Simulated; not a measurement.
# BH₂− (singlet): wave-function methods side by side at distance B1–H2 = 1.365 Å, 6-31++G**

Aim: climb from Hartree-Fock through coupled cluster and multireference methods for BH₂− (singlet) at one geometry and basis, and see what each rung misses.

Program: an electronic-structure code, Gaussian basis. Level of theory: 6-31++G**, core rule «outside noble gas», up to 1 orbitals frozen. These are calculated values, not measurements.

The runs, in order: UHF; CCSD(T) on RHF; CCSD(T) on UHF; BCCD(T) on RHF; CISD; CCSDT(Q) on RHF; CCSDT(Q) on UHF; CCSDTQ on RHF; CASSCF and MRCISD+Q, 2 electrons in 2 orbitals; CASSCF and NEVPT2, 2 electrons in 2 orbitals; CASSCF and MRCISD+Q, 6 electrons in 6 orbitals; CASSCF and NEVPT2, 6 electrons in 6 orbitals; Full CI.

16 further runs of the same task are left out: 2 for a known fault of the program, 13 that didn't finish, 1 set aside as unsound or not needed.

## (1) The geometry

The geometry derives from a PBE0/def2-TZVPD stationary point (not a proven minimum). One bond is set to the value named and the two fragments are kept rigid.

3 atoms, charge -1, spin multiplicity 1.

Atoms are counted from 1 here; the program's logs count them from 0.

Bond lengths: B1–H2 1.365 Å, B1–H3 1.247 Å. Angles: H2–B1–H3 102.0°.

In the tables R marks a restricted determinant and U an unrestricted one; 'pair' is the active space of 2 electrons in 2 orbitals; 'valence' is the active space of 6 electrons in 6 orbitals; energies count from the table's Hartree-Fock row.

## (2) UHF

in.yaml

```yaml
crystal:
  periodic: [false, false, false]
  atoms:
    - {symbol: B, position_ang: [0.000000, -0.129199, 0.007198]}
    - {symbol: H, position_ang: [0.000000, 0.729982, -1.053478]}
    - {symbol: H, position_ang: [0.000000, 0.655783, 0.976274]}
basis:
  gaussian: {orbitals: "6-31++G**"}
total_charge: -1
magnetization: {spin_polarized: true, initial_magnetization: 0}
hamiltonian: {xc: hf}
output: {orbitals: {seedname: orbitals}}
```

Started as:

```sh
dft run in.yaml --threads 1 --pin off --events-out ev --progress --plain --max-ram 2393MiB
```

Standard output:

```text
Functional definition: HF
  name "HF"
  cite "Fock, Z. Phys. 61, 126 (1930) doi:10.1007/BF01340294"
  parent pbe
  exchange = exact_x
  correlation = 0
349 factors; their error is unknown
mean field evaluation 1: about -698.5439 eV, gradient 8.3e0 eV
mean field evaluation 2: about -699.4039 eV, gradient 3.2e0 eV
mean field evaluation 4: about -699.5632 eV, gradient 3.3e-1 eV
mean field evaluation 8: about -699.5682 eV, gradient 1.0e-1 eV
mean field evaluation 16: about -699.7229 eV, gradient 1.2e0 eV
mean field evaluation 32: about -698.9665 eV, gradient 4.4e0 eV
mean field evaluation 64: about -690.3307 eV, gradient 8.4e0 eV
mean field evaluation 96: about -699.4156 eV, gradient 1.2e0 eV
mean field evaluation 128: about -699.5683 eV, gradient 2.9e-5 eV
mean field -699.78687615 eV, -25.7166933660 hartree, gradient 5.1e-5 eV, S^2 0.621457; 6 other end points of the search recorded, 0 dependent functions left out
reference -699.78687615 eV, -25.7166933660 hartree; 4, 4 occupied and 27, 27 virtual orbitals, 349 factors
Total energy: -699.78687615 eV, -25.7166933660 hartree
```

It took 0.21 s on 1 thread of Arm Neoverse V1, shared host.

From the report: ⟨S²⟩ of the determinant 0.621 (pure singlet: 0.00). The determinant is far from a pure spin state, so its energy mixes those of several spin states (harmless only where they are near-degenerate, as at dissociation).

The unrestricted solution breaks the spin symmetry, so the restricted determinant is unstable here.

## (3) CCSD(T) on RHF

in.yaml, as its differences from that of step 2:

```diff
@@ -9,4 +9,3 @@
 total_charge: -1
-magnetization: {spin_polarized: true, initial_magnetization: 0}
-hamiltonian: {xc: hf}
-output: {orbitals: {seedname: orbitals}}
+magnetization: {spin_polarized: false}
+correlation: {method: ccsd_t, electrons: outside_noble_gas}
```

Same command.

Standard output, shortened:

```text
Functional definition: HF
  name "HF"
  cite "Fock, Z. Phys. 61, 126 (1930) doi:10.1007/BF01340294"
  parent pbe
[...]
280 factors; integrals over basis functions are off by at most 1.1e-3 eV
[...]
mean field -699.56827974 eV, -25.7086600960 hartree, gradient 2.9e-6 eV, S^2 0.000000; 3 other end points of the search recorded, 0 dependent functions left out; unrestricted orbitals would lower it
determinant -699.56827974 eV, -25.7086600960 hartree, with singles and doubles -702.77764379 eV, -25.8266020497 hartree
determinant -696.22068860 eV, -25.5856383907 hartree, with singles and doubles -699.54969922 eV, -25.7079772745 hartree
1 core orbitals not correlated: weight in the atoms' cores, before any rotation towards them, 1.000 or more for the frozen orbitals, at most 0.000 for the correlated occupied ones
reference -699.56827974 eV, -25.7086600960 hartree; 3, 3 occupied and 27, 27 virtual orbitals, 280 factors
second order -2.56835844 eV of doubles, -0.00000000 eV of singles
cycle   1  -3.18030112 eV  change   -1.2e-1 eV  update   2.1e-2
[...]
cycle  10  -3.19256919 eV  change   -2.1e-6 eV  update   3.9e-6
perturbative correction -0.09248664 eV, -0.0033988213 hartree
Total energy: -702.85333557 eV, -25.8293836712 hartree
```

Wall time 0.3 s (1 thread of Arm Neoverse V1, shared host).

From the report: correlation -3.2851 eV; T1 0.014; largest double amplitude 0.10.

## (4) CCSD(T) on UHF

in.yaml, as its differences from that of step 3:

```diff
@@ -9,3 +9,3 @@
 total_charge: -1
-magnetization: {spin_polarized: false}
+magnetization: {spin_polarized: true, initial_magnetization: 0}
 correlation: {method: ccsd_t, electrons: outside_noble_gas}
```

The command is unchanged.

Standard output, shortened:

```text
Functional definition: HF
  name "HF"
  cite "Fock, Z. Phys. 61, 126 (1930) doi:10.1007/BF01340294"
  parent pbe
[...]
280 factors; integrals over basis functions are off by at most 1.1e-3 eV
[...]
mean field -699.78690009 eV, -25.7166942456 hartree, gradient 1.2e-6 eV, S^2 0.621462; 18 other end points of the search recorded, 0 dependent functions left out
determinant -699.78690009 eV, -25.7166942456 hartree, with singles and doubles -702.71577522 eV, -25.8243284216 hartree
determinant -699.22036235 eV, -25.6958743677 hartree, with singles and doubles -702.17739191 eV, -25.8045431997 hartree
determinant -697.96711219 eV, -25.6498182738 hartree, with singles and doubles -700.48123941 eV, -25.7422107449 hartree
determinant -697.71074613 eV, -25.6403969949 hartree, with singles and doubles -700.13532118 eV, -25.7294984848 hartree
[...]
determinant -696.22068860 eV, -25.5856383907 hartree, with singles and doubles -699.56301293 eV, -25.7084665443 hartree
determinant -699.78690009 eV, -25.7166942456 hartree, with singles and doubles -702.75273670 eV, -25.8256867307 hartree
determinant -699.22036235 eV, -25.6958743677 hartree, with singles and doubles -702.23975825 eV, -25.8068351204 hartree
determinant -699.56827974 eV, -25.7086600960 hartree, with singles and doubles -702.76035698 eV, -25.8259667709 hartree
1 core orbitals not correlated: weight in the atoms' cores, before any rotation towards them, 1.000 or more for the frozen orbitals, at most 0.000 for the correlated occupied ones
reference -699.78690009 eV, -25.7166942456 hartree; 3, 3 occupied and 27, 27 virtual orbitals, 280 factors
second order -2.34330931 eV of doubles, -0.00000000 eV of singles
cycle   1  -2.96583815 eV  change   -1.5e-6 eV  update   1.6e-6
perturbative correction -0.08555755 eV, -0.0031441819 hartree
Total energy: -702.83829579 eV, -25.8288309692 hartree
```

Wall time 1.8 s (1 thread of Arm Neoverse V1, shared host).

From the report: ⟨S²⟩ of the determinant 0.621 (pure singlet: 0.00); correlation -3.0514 eV; T1 0.100; largest double amplitude 0.08. The determinant is far from a pure spin state, so its energy mixes those of several spin states (harmless only where they are near-degenerate, as at dissociation).

## (5) BCCD(T) on RHF

in.yaml, as its differences from that of step 4:

```diff
@@ -9,3 +9,3 @@
 total_charge: -1
-magnetization: {spin_polarized: true, initial_magnetization: 0}
-correlation: {method: ccsd_t, electrons: outside_noble_gas}
+magnetization: {spin_polarized: false}
+correlation: {method: bccd_t, electrons: outside_noble_gas}
```

Same command.

Standard output, shortened:

```text
Functional definition: HF
  name "HF"
  cite "Fock, Z. Phys. 61, 126 (1930) doi:10.1007/BF01340294"
  parent pbe
[...]
280 factors; integrals over basis functions are off by at most 1.1e-3 eV
[...]
mean field -699.56827974 eV, -25.7086600960 hartree, gradient 2.9e-6 eV, S^2 0.000000; 3 other end points of the search recorded, 0 dependent functions left out; unrestricted orbitals would lower it
determinant -699.56827974 eV, -25.7086600960 hartree, with singles and doubles -702.77764379 eV, -25.8266020497 hartree
determinant -696.22068860 eV, -25.5856383907 hartree, with singles and doubles -699.54969922 eV, -25.7079772745 hartree
1 core orbitals not correlated: weight in the atoms' cores, before any rotation towards them, 1.000 or more for the frozen orbitals, at most 0.000 for the correlated occupied ones
reference -699.56827974 eV, -25.7086600960 hartree; 3, 3 occupied and 27, 27 virtual orbitals, 280 factors
second order -2.56835844 eV of doubles, -0.00000000 eV of singles
cycle   1  -3.17886598 eV  change   -1.2e-1 eV  update   2.1e-2
[...]
cycle  10  -3.18716107 eV  change   -1.5e-6 eV  update   3.6e-6
perturbative correction -0.09797490 eV, -0.0036005110 hartree
Total energy: -702.85341570 eV, -25.8293866159 hartree
```

It took 0.33 s on 1 thread of Arm Neoverse V1, shared host.

From the report: correlation -3.2851 eV; largest double amplitude 0.11.

## (6) CISD

in.yaml, as its differences from that of step 5:

```diff
@@ -9,3 +9,2 @@
 total_charge: -1
-magnetization: {spin_polarized: false}
-correlation: {method: bccd_t, electrons: outside_noble_gas}
+correlation: {active_space: {ras: {orbitals: [3, 0, 27], electrons: 6, max_holes: 2, max_particles: 2}, fixed_orbitals: true}}
```

Same command.

Standard output:

```text
Functional definition: HF
  name "HF"
  cite "Fock, Z. Phys. 61, 126 (1930) doi:10.1007/BF01340294"
  parent pbe
  exchange = exact_x
  correlation = 0
280 factors; integrals over basis functions are off by at most 1.1e-3 eV
mean field evaluation 1: about -698.5487 eV, gradient 1.2e1 eV
mean field evaluation 2: about -698.5478 eV, gradient 1.2e1 eV
mean field evaluation 4: about -699.5231 eV, gradient 1.6e0 eV
mean field evaluation 8: about -699.5683 eV, gradient 2.3e-3 eV
mean field evaluation 16: about -696.2221 eV, gradient 1.7e-1 eV
mean field evaluation 32: about -696.2207 eV, gradient 1.6e-3 eV
mean field -699.56827974 eV, -25.7086600960 hartree, gradient 2.9e-6 eV, S^2 0.000000; 3 other end points of the search recorded, 0 dependent functions left out
reference -699.56827974 eV, -25.7086600960 hartree; 4, 4 occupied and 27, 27 virtual orbitals, 280 factors
state -702.62056082 eV, -25.8208293567 hartree
Total energy: -702.62056082 eV, -25.8208293567 hartree
```

It took 0.42 s on 1 thread of Arm Neoverse V1, shared host.

From the report: 5,428 determinants.

## (7) CCSDT(Q) on RHF

in.yaml, as its differences from that of step 6:

```diff
@@ -9,2 +9,3 @@
 total_charge: -1
-correlation: {active_space: {ras: {orbitals: [3, 0, 27], electrons: 6, max_holes: 2, max_particles: 2}, fixed_orbitals: true}}
+magnetization: {spin_polarized: false}
+correlation: {method: ccsdt_q, electrons: outside_noble_gas}
```

Same command.

Standard output, shortened:

```text
Functional definition: HF
  name "HF"
  cite "Fock, Z. Phys. 61, 126 (1930) doi:10.1007/BF01340294"
  parent pbe
[...]
503 factors; integrals over basis functions are off by at most 1.6e-7 eV
[...]
mean field -699.56829049 eV, -25.7086604912 hartree, gradient 2.9e-6 eV, S^2 0.000000; 3 other end points of the search recorded, 0 dependent functions left out; unrestricted orbitals would lower it
determinant -699.56829049 eV, -25.7086604912 hartree, with singles and doubles -702.77767386 eV, -25.8266031545 hartree
determinant -696.22069799 eV, -25.5856387357 hartree, with singles and doubles -699.54970958 eV, -25.7079776552 hartree
1 core orbitals not correlated: weight in the atoms' cores, before any rotation towards them, 1.000 or more for the frozen orbitals, at most 0.000 for the correlated occupied ones
reference -699.56829049 eV, -25.7086604912 hartree; 3, 3 occupied and 27, 27 virtual orbitals, 503 factors
second order -2.56839875 eV of doubles, -0.00000000 eV of singles
cycle   1  -2.97990020 eV  change   -4.1e-1 eV  update   6.6e-2
[...]
cycle  16  -3.30540010 eV  change    4.1e-7 eV  update   5.6e-7
perturbative correction -0.00342071 eV, -0.0001257088 hartree
Total energy: -702.87711130 eV, -25.8302574131 hartree
```

Run time: 1.1 s. Hardware: 1 thread of Arm Neoverse V1, shared host.

From the report: correlation -3.3088 eV; T1 0.014; largest double amplitude 0.11.

## (8) CCSDT(Q) on UHF

in.yaml, as its differences from that of step 7:

```diff
@@ -9,3 +9,3 @@
 total_charge: -1
-magnetization: {spin_polarized: false}
+magnetization: {spin_polarized: true, initial_magnetization: 0}
 correlation: {method: ccsdt_q, electrons: outside_noble_gas}
```

The command is unchanged.

Standard output, shortened:

```text
Functional definition: HF
  name "HF"
  cite "Fock, Z. Phys. 61, 126 (1930) doi:10.1007/BF01340294"
  parent pbe
[...]
503 factors; integrals over basis functions are off by at most 1.6e-7 eV
[...]
mean field -699.78691584 eV, -25.7166948247 hartree, gradient 1.2e-6 eV, S^2 0.621467; 18 other end points of the search recorded, 0 dependent functions left out
determinant -699.78691584 eV, -25.7166948247 hartree, with singles and doubles -702.71578949 eV, -25.8243289458 hartree
determinant -699.22037267 eV, -25.6958747470 hartree, with singles and doubles -702.17739485 eV, -25.8045433077 hartree
determinant -697.96711782 eV, -25.6498184809 hartree, with singles and doubles -700.48124308 eV, -25.7422108801 hartree
determinant -697.71075495 eV, -25.6403973192 hartree, with singles and doubles -700.13533179 eV, -25.7294988744 hartree
[...]
determinant -696.22069799 eV, -25.5856387357 hartree, with singles and doubles -699.56300648 eV, -25.7084663073 hartree
determinant -699.78691584 eV, -25.7166948247 hartree, with singles and doubles -702.75275205 eV, -25.8256872950 hartree
determinant -699.22037267 eV, -25.6958747470 hartree, with singles and doubles -702.23977138 eV, -25.8068356029 hartree
determinant -699.56829049 eV, -25.7086604912 hartree, with singles and doubles -702.76037370 eV, -25.8259673853 hartree
1 core orbitals not correlated: weight in the atoms' cores, before any rotation towards them, 1.000 or more for the frozen orbitals, at most 0.000 for the correlated occupied ones
reference -699.78691584 eV, -25.7166948247 hartree; 3, 3 occupied and 27, 27 virtual orbitals, 503 factors
second order -2.34333553 eV of doubles, -0.00000000 eV of singles
cycle   1  -2.72442850 eV  change   -3.8e-1 eV  update   6.0e-2
[...]
cycle  35  -3.08585013 eV  change   -1.1e-7 eV  update   1.4e-7
perturbative correction -0.00483387 eV, -0.0001776416 hartree
Total energy: -702.87759984 eV, -25.8302753667 hartree
```

Wall time 8 s (1 thread of Arm Neoverse V1, shared host).

From the report: ⟨S²⟩ of the determinant 0.621 (pure singlet: 0.00); correlation -3.0907 eV; T1 0.157; largest double amplitude 0.11. The determinant is far from a pure spin state, so its energy mixes those of several spin states (harmless only where they are near-degenerate, as at dissociation).

## (9) CCSDTQ on RHF

in.yaml, as its differences from that of step 8:

```diff
@@ -9,3 +9,3 @@
 total_charge: -1
-magnetization: {spin_polarized: true, initial_magnetization: 0}
-correlation: {method: ccsdt_q, electrons: outside_noble_gas}
+magnetization: {spin_polarized: false}
+correlation: {method: ccsdtq, electrons: outside_noble_gas}
```

Launched as before.

Standard output, shortened:

```text
Functional definition: HF
  name "HF"
  cite "Fock, Z. Phys. 61, 126 (1930) doi:10.1007/BF01340294"
  parent pbe
[...]
503 factors; integrals over basis functions are off by at most 1.6e-7 eV
[...]
mean field -699.56829049 eV, -25.7086604912 hartree, gradient 2.9e-6 eV, S^2 0.000000; 3 other end points of the search recorded, 0 dependent functions left out; unrestricted orbitals would lower it
determinant -699.56829049 eV, -25.7086604912 hartree, with singles and doubles -702.77767386 eV, -25.8266031545 hartree
determinant -696.22069799 eV, -25.5856387357 hartree, with singles and doubles -699.54970958 eV, -25.7079776552 hartree
1 core orbitals not correlated: weight in the atoms' cores, before any rotation towards them, 1.000 or more for the frozen orbitals, at most 0.000 for the correlated occupied ones
reference -699.56829049 eV, -25.7086604912 hartree; 3, 3 occupied and 27, 27 virtual orbitals, 503 factors
second order -2.56839875 eV of doubles, -0.00000000 eV of singles
cycle   1  -2.97990020 eV  change   -4.1e-1 eV  update   6.6e-2
[...]
cycle  19  -3.30946652 eV  change   -6.0e-7 eV  update   3.1e-7
Total energy: -702.87775701 eV, -25.8302811425 hartree
```

Run time: 18 s. Hardware: 1 thread of Arm Neoverse V1, shared host.

From the report: correlation -3.3095 eV; T1 0.014; largest double amplitude 0.11.

## (10) CASSCF and MRCISD+Q, 2 electrons in 2 orbitals

in.yaml, as its differences from that of step 9:

```diff
@@ -9,3 +9,2 @@
 total_charge: -1
-magnetization: {spin_polarized: false}
-correlation: {method: ccsdtq, electrons: outside_noble_gas}
+correlation: {method: fic_mrcisd_q, electrons: outside_noble_gas, active_space: {window: {electrons: 2, orbitals: 2}}}
```

Same command.

Standard output, shortened:

```text
Functional definition: HF
  name "HF"
  cite "Fock, Z. Phys. 61, 126 (1930) doi:10.1007/BF01340294"
  parent pbe
[...]
280 factors; integrals over basis functions are off by at most 1.1e-3 eV
[...]
mean field -699.56827974 eV, -25.7086600960 hartree, gradient 2.9e-6 eV, S^2 0.000000; 3 other end points of the search recorded, 0 dependent functions left out; unrestricted orbitals would lower it
reference -699.56827974 eV, -25.7086600960 hartree; 4, 4 occupied and 27, 27 virtual orbitals, 280 factors
state -700.03965810 eV, -25.7259829312 hartree
contracted CI cycle   1: correlation 0.00000000 eV, 0.0000000000 hartree, residual 1.30e1 eV
contracted CI cycle   2: correlation -2.48987526 eV, -0.0915012281 hartree, residual 2.41e0 eV
contracted CI cycle   3: correlation -2.60780341 eV, -0.0958350079 hartree, residual 8.36e-1 eV
contracted CI cycle   4: correlation -2.62518751 eV, -0.0964738616 hartree, residual 3.79e-1 eV
[...]
contracted CI cycle   6: correlation -2.69179515 eV, -0.0989216471 hartree, residual 8.39e-2 eV
contracted CI cycle   7: correlation -2.69196019 eV, -0.0989277124 hartree, residual 3.95e-2 eV
contracted CI cycle   8: correlation -2.69199359 eV, -0.0989289396 hartree, residual 1.69e-2 eV
contracted CI cycle   9: correlation -2.69199998 eV, -0.0989291745 hartree, residual 7.19e-3 eV
contracted CI cycle  10: correlation -2.69200112 eV, -0.0989292166 hartree, residual 3.10e-3 eV
contracted CI cycle  11: correlation -2.69200132 eV, -0.0989292238 hartree, residual 1.29e-3 eV
contracted CI cycle  12: correlation -2.69200135 eV, -0.0989292251 hartree, residual 5.45e-4 eV
state -699.98095496 eV, -25.7238256306 hartree; corrected -702.87841228 eV, -25.8303052233 hartree
state -699.98095496 eV, -25.7238256306 hartree; corrected -702.87841228 eV, -25.8303052233 hartree
WARN: the results are in doubt because another end's mean lies 0.059 eV lower, and its corrected mean 0.038 eV higher
Total energy: -702.87841228 eV, -25.8303052233 hartree
In doubt: another end's mean lies 0.059 eV lower, and its corrected mean 0.038 eV higher
```

It took 0.54 s on 1 thread of Arm Neoverse V1, shared host.

From the report: 4 determinants; active occupations 1.98, 0.02. Mind the lines of doubt at the end of the log.

## (11) CASSCF and NEVPT2, 2 electrons in 2 orbitals

in.yaml, as its differences from that of step 10:

```diff
@@ -9,2 +9,2 @@
 total_charge: -1
-correlation: {method: fic_mrcisd_q, electrons: outside_noble_gas, active_space: {window: {electrons: 2, orbitals: 2}}}
+correlation: {method: sc_nevpt2, electrons: outside_noble_gas, active_space: {window: {electrons: 2, orbitals: 2}}}
```

Launched as before.

Standard output, shortened:

```text
Functional definition: HF
  name "HF"
  cite "Fock, Z. Phys. 61, 126 (1930) doi:10.1007/BF01340294"
  parent pbe
[...]
280 factors; integrals over basis functions are off by at most 1.1e-3 eV
[...]
mean field -699.56827974 eV, -25.7086600960 hartree, gradient 2.9e-6 eV, S^2 0.000000; 3 other end points of the search recorded, 0 dependent functions left out; unrestricted orbitals would lower it
reference -699.56827974 eV, -25.7086600960 hartree; 4, 4 occupied and 27, 27 virtual orbitals, 280 factors
state -700.03965810 eV, -25.7259829312 hartree
state -700.03965810 eV, -25.7259829312 hartree; corrected -702.17938844 eV, -25.8046165708 hartree
state -699.98095496 eV, -25.7238256306 hartree
state -699.98095496 eV, -25.7238256306 hartree; corrected -702.14417092 eV, -25.8033223511 hartree
state -700.03965810 eV, -25.7259829312 hartree; corrected -702.17938844 eV, -25.8046165708 hartree
[...]
Total energy: -702.17938844 eV, -25.8046165708 hartree
```

Wall time 0.36 s (1 thread of Arm Neoverse V1, shared host).

From the report: 4 determinants; active occupations 1.93, 0.07.

(Continued in part 2 of 2.)
